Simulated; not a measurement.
CuAu: computed property card

CuAu:
```yaml
crystal:
  lattice:
    - [2.87722, 0.00000, 0.00000]
    - [0.00000, 2.87722, 0.00000]
    - [0.00000, 0.00000, 3.62434]
  atoms:
    - { symbol: Au, position: [0.00000, 0.00000, 0.00000] }
    - { symbol: Cu, position: [0.50000, 0.50000, 0.50000] }
```

Space group P4/mmm (No. 123), L1₀ or tetragonal B2; conventional cell a = 2.877 Å, b = 2.877 Å, c = 3.624 Å, α = 90.00°, β = 90.00°, γ = 90.00°.

Method: PBE in a plane-wave PAW code. Structure relaxed to zero pressure with the same functional. Other levels are named where they apply.

Cell and energy:

| Quantity | Value |
|---|---|
| Volume per atom | 15.00 Å³ |
| Density | 14.42 g/cm³ |
| Formation energy from the elements (no fitted shifts) | -0.055 eV/atom |

Electronic structure:

| Property | Result |
|---|---|
| Electronic character | metallic (no gap) |
| Density of states at the Fermi level | 0.31 states/eV per atom (mean over ±0.08 eV) |
| Gap with spin–orbit coupling | none (metallic) |

Mechanics:

| Quantity | Value |
|---|---|
| Bulk modulus (Birch–Murnaghan fit) | 141 GPa |
| Pressure derivative B′ | 5.5 |
| Elastic constants (relaxed ions, GPa) | C11 = 162, C12 = 127, C13 = 134, C33 = 149, C44 = 60.5, C66 = 37.0 |
| Mechanical stability | stable (all eigenvalues of C positive) |
| Hill bulk and shear moduli | 140 and 29.3 GPa |
| Young's modulus | 82.2 GPa |
| Poisson's ratio | 0.40 |
| Debye temperature from the elastic constants | 195 K |

Phonons:

| Property | Value |
|---|---|
| Highest zone-centre frequency | 185 cm^-1 |
| Zone-centre stability | no imaginary mode at Γ |

Charges:

| Property | Value |
|---|---|
| Bader charges | Au -0.33, Cu +0.33 e |

Measured values beside these (the calculation is for a static lattice, so differences also hold thermal and zero-point effects unless the basis says static lattice):

| quantity | measured | PBE | basis and source |
|---|---|---|---|
| a (Å) | 2.800 | 2.877 | temperature not stated; as given in Niraj K. Nepal, Santosh Adhikari, Jefferson E. Bates et al., Physical review. B. (2019), arXiv:1905.09348 |
| c (Å) | 3.670 | 3.624 | temperature not stated; as given in arXiv:1607.02532 |
| ΔH_f (eV/atom) | -0.09 | -0.05 | room temperature; 320 K; as given in Niraj K. Nepal, Santosh Adhikari, Jefferson E. Bates et al., Physical review. B. (2019), arXiv:1905.09348 |

The cell was relaxed with PBE under the symmetry of its start. The run is not spin-polarised. As this level gives no gap, shear constants depend on the k-mesh and smearing (Fermi–Dirac, 0.1 eV here). As this level gives no gap, phonon frequencies hold no LO–TO term and depend on the k-mesh and smearing (Fermi–Dirac, 0.1 eV here). Axis ratios of metals converge slowly with the k-mesh, so a and c are less sure than the volume. The references are the lowest solids computed at this level, not always the standard phases. Scalar-relativistic: spin–orbit coupling is off unless named, which matters more the heavier the elements.

Potentials: the later of the program's two PAW sets.
